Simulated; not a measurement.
# AlH+ (doublet): trial inputs and their diagnosis

3 inputs are run for AlH+ (doublet) as typed; the log has to tell whether the result can be used and what must change.

The runs use an electronic-structure code, Gaussian basis; the settings change from run to run.

10 further runs of the same task are left out: 2 for a known fault of the program, 2 that didn't finish, 6 set aside as unsound or not needed.

## (1) The system

The geometry is a PBE0/def2-TZVP stationary point (not a proven minimum) of the parent state, kept for this charge and spin.

2 atoms, charge 1, spin multiplicity 2.

Atoms are counted from 1 here; the program's logs count them from 0.

Bond lengths: Al1–H2 1.665 Å.

As a file:

```
atom   x (Å)   y (Å)   z (Å)
 Al1  0.0000  0.0000  0.0000
  H2  0.0000  0.0000  1.6649
```

## (2) Try 1

in.yaml reads:

```yaml
crystal:
  periodic: [false, false, false]
  atoms:
    - {symbol: Al, position_ang: [0.000000, 0.000000, 0.000000]}
    - {symbol: H, position_ang: [0.000000, 0.000000, 1.664886]}
basis:
  gaussian: {orbitals: 6-31G}
total_charge: 1
magnetization: {spin_polarized: false, initial_magnetization: 1}
correlation: {method: ccsd_t, frozen_orbitals: {Al: 20}}
```

Launch:

```bash
> dft run in.yaml --threads 1 --pin off --events-out ev --progress --plain --max-ram 2393MiB
```

Log:

```text
Functional definition: HF
  name "HF"
  cite "Fock, Z. Phys. 61, 126 (1930) doi:10.1007/BF01340294"
  parent pbe
  exchange = exact_x
  correlation = 0
Error: "frozen_orbitals" has no count for H
```

Wall time 0.03 s (1 thread of Arm Neoverse V2, shared host).

Diagnosis: The run was refused. The frozen-orbital counts are incomplete or too large. Cure: leave frozen_orbitals out, or give each element a count that its core has.

## (3) Try 2

in.yaml reads:

```yaml
crystal:
  periodic: [false, false, false]
  atoms:
    - {symbol: Al, position_ang: [0.000000, 0.000000, 0.000000]}
    - {symbol: H, position_ang: [0.000000, 0.000000, 1.664886]}
basis:
  gaussian: {orbitals: def2-TZVP}
total_charge: 1
correlation: {active_space: {window: {electrons: 3, orbitals: 3}}}
magnetization: {spin_polarized: true, initial_magnetization: 1}
```

Same command.

Log:

```text
Error: invalid value for `correlation.active_space`: it starts from restricted Hartree–Fock orbitals; set hamiltonian.xc: hf without magnetization.spin_polarized
```

It took 0.03 s on 1 thread of Arm Neoverse V2, shared host.

Diagnosis: The run was refused. An active space is asked on unrestricted orbitals. Cure: drop spin_polarized: true.

## (4) Try 3

in.yaml reads:

```yaml
crystal:
  periodic: [false, false, false]
  atoms:
    - {symbol: Al, position_ang: [0.050000, 0.300000, 1.664886]}
    - {symbol: H, position_ang: [0.000000, 0.000000, 1.664886]}
basis:
  gaussian: {orbitals: aug-cc-pVDZ}
total_charge: 1
magnetization: {spin_polarized: true, initial_magnetization: 1}
hamiltonian: {pseudopotentials: {relativity: none}}
correlation: {method: ccsdt, electrons: outside_noble_gas}
scf: {lower_state_search: off}
output: {forces: true}
```

Same command.

Log, shortened:

```text
Functional definition: HF
  name "HF"
  cite "Fock, Z. Phys. 61, 126 (1930) doi:10.1007/BF01340294"
  parent pbe
[...]
553 factors; integrals over basis functions are off by at most 1.4e-7 eV
[...]
mean field -6433.36424112 eV, -236.4217751702 hartree, gradient 6.4e-7 eV, S^2 0.762051; 0 other end points of the search recorded, 0 dependent functions left out
5 core orbitals not correlated: weight in the atoms' cores, before any rotation towards them, 0.998 or more for the frozen orbitals, at most 0.002 for the correlated occupied ones
reference -6433.36424112 eV, -236.4217751702 hartree; 2, 1 occupied and 29, 30 virtual orbitals, 553 factors
second order -0.87867366 eV of doubles, -0.00000000 eV of singles
cycle   1  -1.15796623 eV  change   -2.8e-1 eV  update   5.6e-2
[...]
cycle  11  -1.36186942 eV  change   -1.0e-7 eV  update   3.2e-7
[...]
Total energy: -6434.72611054 eV, -236.4718229484 hartree
Atom 0 at     0.050000     0.300000     1.664886 Å, force   169.744089  1018.464535     0.000000 eV/Å
Atom 1 at     0.000000     0.000000     1.664886 Å, force  -169.744089 -1018.464535    -0.000000 eV/Å
Dipole moment:    -0.001951    -0.011704     0.000000 e Å
Checks for a lower state left out: starts, cluster_reference, orbital_swaps, neighbouring_geometries, increment
```

Wall time 3.6 s (1 thread of Arm Neoverse V2, shared host).

What is wrong: The run converged, which proves nothing about the input. One atom lies on top of another. The shortest distance is 0.30 Å, against 1.66 Å in the geometry of step 1. Its energy belongs to another geometry. Cure: restore its position.

## (5) How the runs ended

```
try                     level      ended                                                  cause    time
  1     CCSD(T) on ROHF/6-31G    refused  the frozen-orbital counts are incomplete or too large  0.03 s
  2     CASSCF(3,3)/def2-TZVP    refused      an active space is asked on unrestricted orbitals  0.03 s
  3  CCSDT on UHF/aug-cc-pVDZ  converged                        one atom lies on top of another   3.6 s
```

2 refused, 1 converged. The input that converges on a wrong geometry or spin is the dangerous one: no error points at it, so geometry and ⟨S²⟩ have to be checked.
